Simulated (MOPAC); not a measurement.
Job for MOPAC: PM3 on AlH3 (SMILES [AlH3]), a point of a bond scan (R = 1.580 Å).

```
PM3 1SCF PRECISE CHARGE=0 THREADS=1
AlH3

Al     0.00000000 1     0.00000000 1    -0.00000000 1
H      1.57334852 1    -0.14615090 1    -0.00157625 1
H     -0.91324451 1    -1.28948502 1     0.00099481 1
H     -0.66010401 1     1.43563592 1     0.00058143 1
```

Output:

```
*******************************************************************************
 **                                                                           **
 **                              MOPAC v23.2.5                                **
 **                                                                           **
 *******************************************************************************
 ** MOPAC's Digital Object Identifier: https://doi.org/10.5281/zenodo.6511958 **
 **                                                                           **
 ** Please cite the open-source release paper for use of this MOPAC version:  **
 ** J. E. Moussa and J. J. P. Stewart (2026)                                  **
 ** MOPAC: An open-source semiempirical molecular orbital program             **
 ** J. Open Source Softw., 11(119), 8025, https://doi.org/10.21105/joss.08025 **
 *******************************************************************************

                              PM3 CALCULATION RESULTS

 *******************************************************************************
 *  PM3        - The PM3 Hamiltonian to be used
 *
 *
 *
 *                 CHARGE ON SYSTEM = 0
 *
 *
 *
 *  PRECISE    - TIGHTER CRITERIA TO BE USED
 *  1SCF       - DO 1 SCF AND THEN STOP
 *  THREADS=1  - MULTI-THREADING NOT USED
 *  T=         - A TIME OF 172800.0 SECONDS REQUESTED
 *  DUMP=N     - RESTART FILE WRITTEN EVERY 7200.0 SECONDS REQUESTED
 *******************************************************************************
PM3 1SCF PRECISE CHARGE=0 THREADS=1
 AlH3

   ATOM   CHEMICAL          X               Y               Z
  NUMBER   SYMBOL      (ANGSTROMS)     (ANGSTROMS)     (ANGSTROMS)

     1      Al          0.00000000  *   0.00000000  *  -0.00000000  *
     2       H          1.57334852  *  -0.14615090  *  -0.00157625  *
     3       H         -0.91324451  *  -1.28948502  *   0.00099481  *
     4       H         -0.66010401  *   1.43563592  *   0.00058143  *



          CARTESIAN COORDINATES

    NO.       ATOM           X           Y           Z

     1        Al          0.0000      0.0000     -0.0000
     2         H          1.5733     -0.1462     -0.0016
     3         H         -0.9132     -1.2895      0.0010
     4         H         -0.6601      1.4356      0.0006

  H: (PM3): J. J. P. STEWART, J. COMP. CHEM. 10, 209 (1989).
 Al: (PM3): J. J. P. STEWART, J. COMP. CHEM. 10, 209 (1989).

           Empirical Formula: H3 Al  =     4 atoms



      MOLECULAR POINT GROUP   :   D3h


      RHF CALCULATION, NO. OF DOUBLY OCCUPIED LEVELS = 3


 -------------------------------------------------------------------------------
 PM3 1SCF PRECISE CHARGE=0 THREADS=1
 AlH3



     1SCF WAS SPECIFIED, SO BFGS WAS NOT USED
     SCF FIELD WAS ACHIEVED


                              PM3 CALCULATION
                                                       MOPAC v23.2.5 Linux




          FINAL HEAT OF FORMATION =         86.06428 KCAL/MOL =     360.09295 KJ/MOL


          COSMO AREA              =         76.36 SQUARE ANGSTROMS
          COSMO VOLUME            =         61.51 CUBIC ANGSTROMS

          IONIZATION POTENTIAL    =         11.449299 EV
          HOMO LUMO ENERGIES (EV) =        -11.449 -2.265
          NO. OF FILLED LEVELS    =          3
          MOLECULAR WEIGHT        =         30.0052         POINT GROUP:  D3h

          MOLECULAR DIMENSIONS (Angstroms)

            Atom       Atom       Distance
            H     4    H     3     2.73685
            H     3    H     2     2.37018
            H     2   Al     1     0.00000


          SCF CALCULATIONS        =          1





   ATOM   CHEMICAL          X               Y               Z
  NUMBER   SYMBOL      (ANGSTROMS)     (ANGSTROMS)     (ANGSTROMS)

     1      Al          0.00000000  *   0.00000000  *  -0.00000000  *
     2       H          1.57334852  *  -0.14615090  *  -0.00157625  *
     3       H         -0.91324451  *  -1.28948502  *   0.00099481  *
     4       H         -0.66010401  *   1.43563592  *   0.00058143  *

                             CARTESIAN COORDINATES

   1   Al        0.000000000     0.000000000    -0.000000000
   2    H        1.573348520    -0.146150900    -0.001576250
   3    H       -0.913244510    -1.289485020     0.000994810
   4    H       -0.660104010     1.435635920     0.000581430


           Empirical Formula: H3 Al  =     4 atoms



      MOLECULAR POINT GROUP   :   D3h


                  EIGENVALUES
 -12.50993 -11.44930 -11.44930  -2.26501   1.05740   1.05740   2.70751


              NET ATOMIC CHARGES AND DIPOLE CONTRIBUTIONS

  ATOM NO.   TYPE          CHARGE      No. of ELECS.   s-Pop       p-Pop
    1         Al           0.541798        2.4582     0.58086     1.87734
    2          H          -0.180599        1.1806     1.18060
    3          H          -0.180599        1.1806     1.18060
    4          H          -0.180599        1.1806     1.18060
 DIPOLE           X         Y         Z       TOTAL
 POINT-CHG.    -0.000    -0.000     0.000     0.000
 HYBRID         0.000     0.000     0.000     0.000
 SUM           -0.000    -0.000     0.000     0.000


          ATOMIC ORBITAL ELECTRON POPULATIONS

     Atom    s        px        py        pz
    1 Al   0.58086   0.93867   0.93867   0.00000
    2  H   1.18060
    3  H   1.18060
    4  H   1.18060

 **********************
 *                    *
 * JOB ENDED NORMALLY *
 *                    *
 **********************




 == MOPAC DONE ==
```

The run finished.

Cost: very roughly 0.03 core-seconds.
